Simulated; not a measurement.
# BPHO (doublet): from a generated start to a stationary point

Where does this start of BPHO (doublet) end when it is relaxed?

Computed with an electronic-structure code, Gaussian basis. Level: UKS PBE0/def2-TZVP.

### 1 Where the work starts

4 atoms, charge 0, spin multiplicity 2.

Atoms are counted from 1 here; the program's logs count them from 0.

Bond lengths: O1–B2 1.299 Å, O1–H4 0.956 Å, B2–P3 1.714 Å. Angles: B2–O1–H4 125.7°, O1–B2–P3 177.3°.

The start was built by rule and, where that kept it together, relaxed with GFN2-xTB. Sticks and bond lists go by distance. 

### 2 Relaxation

File in.yaml:

```yaml
crystal:
  periodic: [false, false, false]
  atoms:
    - {symbol: O, position_ang: [-0.929378, -0.215666, -0.002256]}
    - {symbol: B, position_ang: [0.368202, -0.158002, -0.001268]}
    - {symbol: P, position_ang: [2.082074, -0.161254, -0.000696]}
    - {symbol: H, position_ang: [-1.520897, 0.534922, 0.004220]}
basis:
  gaussian: {orbitals: def2-TZVP}
magnetization: {spin_polarized: true, initial_magnetization: 1}
hamiltonian: {xc: pbe0}
relax: {f_tol: 0.004, max_steps: 80}
```

Started as:

```bash
$ dft run in.yaml --threads 1 --pin off --events-out ev --progress --plain --max-ram 2176MiB
```

The program printed:

```text
Functional definition: PBE0
  name "PBE0"
  cite "Adamo & Barone, J. Chem. Phys. 110, 6158 (1999) doi:10.1063/1.478522"
  cite "Perdew, Burke & Ernzerhof, Phys. Rev. Lett. 77, 3865 (1996) doi:10.1103/PhysRevLett.77.3865"
  parent pbe
  parameter a = 0.25
  parameter kappa = 0.804
  parameter beta = 0.06672455060314922
  exchange = (1 - a)*pbe_x(kappa = kappa, mu = beta*pi^2/3) + a*exact_x
  correlation = pbe_c(beta = beta)
646 factors; their error is unknown
mean field evaluation 1: about -12018.3775 eV, gradient 3.3e1 eV
mean field evaluation 2: about -12011.8673 eV, gradient 5.3e1 eV
mean field evaluation 4: about -12022.2244 eV, gradient 1.4e0 eV
mean field evaluation 8: about -12022.2504 eV, gradient 1.3e-1 eV
mean field evaluation 16: about -12022.2505 eV, gradient 1.1e-4 eV
mean field -12022.25045767 eV, -441.8095553452 hartree, gradient 5.8e-6 eV, S^2 0.755467; 2 other end points of the search recorded, 0 dependent functions left out
the calculation of the forces begins
reference -12022.25048121 eV, -441.8095562105 hartree; 15, 14 occupied and 90, 91 virtual orbitals, 646 factors
relax step   1: F+E_penalty+E_count = -12022.25045767 eV  Δ(F+E_penalty+E_count) = +0.000e0 eV  max|allowed force component| = 7.608e-1 eV/Å  Δτ_max = 0.0000 Å  (72 SCF iters, accepted)
these checks for a lower state are left out or cut short: starts, cluster_reference, orbital_swaps, neighbouring_geometries, increment
646 factors; their error is unknown
mean field evaluation 32: about -12022.2493 eV, gradient 3.5e-3 eV
mean field -12022.26543137 eV, -441.8101056187 hartree, gradient 4.4e-6 eV, S^2 0.755551; 0 other end points of the search recorded, 0 dependent functions left out
the calculation of the forces begins
reference -12022.26545498 eV, -441.8101064863 hartree; 15, 14 occupied and 90, 91 virtual orbitals, 646 factors
relax step   2: F+E_penalty+E_count = -12022.26543137 eV  Δ(F+E_penalty+E_count) = -1.497e-2 eV  max|allowed force component| = 4.089e-1 eV/Å  Δτ_max = 0.0115 Å  (50 SCF iters, accepted)
these checks for a lower state are left out or cut short: starts, cluster_reference, orbital_swaps, neighbouring_geometries, increment
646 factors; their error is unknown
mean field -12022.28061504 eV, -441.8106636083 hartree, gradient 6.0e-6 eV, S^2 0.755691; 0 other end points of the search recorded, 0 dependent functions left out
the calculation of the forces begins
reference -12022.28063876 eV, -441.8106644798 hartree; 15, 14 occupied and 90, 91 virtual orbitals, 646 factors
relax step   3: F+E_penalty+E_count = -12022.28061504 eV  Δ(F+E_penalty+E_count) = -1.518e-2 eV  max|allowed force component| = 2.036e-1 eV/Å  Δτ_max = 0.0320 Å  (53 SCF iters, accepted)
these checks for a lower state are left out or cut short: starts, cluster_reference, orbital_swaps, neighbouring_geometries, increment
646 factors; their error is unknown
mean field evaluation 64: about -12022.2828 eV, gradient 5.6e-6 eV
mean field -12022.28281364 eV, -441.8107444053 hartree, gradient 5.4e-6 eV, S^2 0.755629; 0 other end points of the search recorded, 0 dependent functions left out
the calculation of the forces begins
reference -12022.28283734 eV, -441.8107452764 hartree; 15, 14 occupied and 90, 91 virtual orbitals, 646 factors
relax step   4: F+E_penalty+E_count = -12022.28281364 eV  Δ(F+E_penalty+E_count) = -2.199e-3 eV  max|allowed force component| = 4.607e-1 eV/Å  Δτ_max = 0.0291 Å  (52 SCF iters, accepted)
these checks for a lower state are left out or cut short: starts, cluster_reference, orbital_swaps, neighbouring_geometries, increment
646 factors; their error is unknown
mean field -12022.28455708 eV, -441.8108084756 hartree, gradient 7.3e-6 eV, S^2 0.755655; 0 other end points of the search recorded, 0 dependent functions left out
the calculation of the forces begins
reference -12022.28458080 eV, -441.8108093471 hartree; 15, 14 occupied and 90, 91 virtual orbitals, 646 factors
relax step   5: F+E_penalty+E_count = -12022.28455708 eV  Δ(F+E_penalty+E_count) = -1.743e-3 eV  max|allowed force component| = 7.475e-2 eV/Å  Δτ_max = 0.0080 Å  (49 SCF iters, accepted)
these checks for a lower state are left out or cut short: starts, cluster_reference, orbital_swaps, neighbouring_geometries, increment
646 factors; their error is unknown
mean field -12022.28464189 eV, -441.8108115923 hartree, gradient 2.2e-6 eV, S^2 0.755654; 0 other end points of the search recorded, 0 dependent functions left out
the calculation of the forces begins
reference -12022.28466561 eV, -441.8108124639 hartree; 15, 14 occupied and 90, 91 virtual orbitals, 646 factors
relax step   6: F+E_penalty+E_count = -12022.28464189 eV  Δ(F+E_penalty+E_count) = -8.481e-5 eV  max|allowed force component| = 3.880e-3 eV/Å  Δτ_max = 0.0032 Å  (48 SCF iters, accepted)
646 factors; their error is unknown
mean field evaluation 96: about -12022.2688 eV, gradient 2.6e-1 eV
mean field -12022.28464189 eV, -441.8108115923 hartree, gradient 2.2e-6 eV, S^2 0.755654; 3 other end points of the search recorded, 0 dependent functions left out
the calculation of the forces begins
reference -12022.28466561 eV, -441.8108124639 hartree; 15, 14 occupied and 90, 91 virtual orbitals, 646 factors
Total energy: -12022.28466561 eV, -441.8108124639 hartree
Atom 0 at    -0.966307    -0.259807    -0.002659 Å, force     0.003880    -0.002387    -0.000019 eV/Å
Atom 1 at     0.343833    -0.177536    -0.001458 Å, force     0.000582    -0.000773    -0.000007 eV/Å
Atom 2 at     2.079734    -0.130963    -0.000424 Å, force    -0.001806     0.000051     0.000000 eV/Å
Atom 3 at    -1.457260     0.568306     0.004540 Å, force    -0.002656     0.003109     0.000027 eV/Å
Dipole moment:    -0.584390     0.291494     0.002387 e Å
```

It took 52 s on 1 thread of Intel Xeon Platinum 8259CL at 2.50GHz, shared host; peak memory 0.26 GiB.

The steps of the relaxation:

```
step  energy from step 1 (eV)  largest force component (eV/Å)
   1                   0.0000                          0.7608
   2                  -0.0150                          0.4089
   3                  -0.0302                          0.2036
   4                  -0.0324                          0.4607
   5                  -0.0341                          0.0747
   6                  -0.0342                          0.0039
```

Close pairs (by a distance rule), those that changed most:

```
 bond  before (Å)  after (Å)  change (Å)
B2–P3       1.714      1.737      +0.023
O1–B2       1.299      1.313      +0.014
O1–H4       0.956      0.963      +0.007
```

Mulliken charges at the end point, from the report:

```
atom  value (e)
  O1      -0.34
  B2       0.15
  P3      -0.17
  H4       0.36
```

At the end: Bond lengths: O1–B2 1.313 Å, O1–H4 0.963 Å, B2–P3 1.737 Å. Angles: B2–O1–H4 117.1°, O1–B2–P3 177.9°.

### 3 Outcome

| quantity | value |
| --- | --- |
| steps | 6 |
| energy gained | 0.034 eV |
| shift from the start (rms) | 0.051 Å |
| total energy | -12022.2847 eV |
| dipole moment | 3.14 D |
| ⟨S²⟩ | 0.756 |

What this shows: The bonds of the start are those of the end. B2–P3 went from 1.714 to 1.737 Å. No vibrations were run, so this is a stationary point, not a proven minimum, and this spin need not be the ground state's.
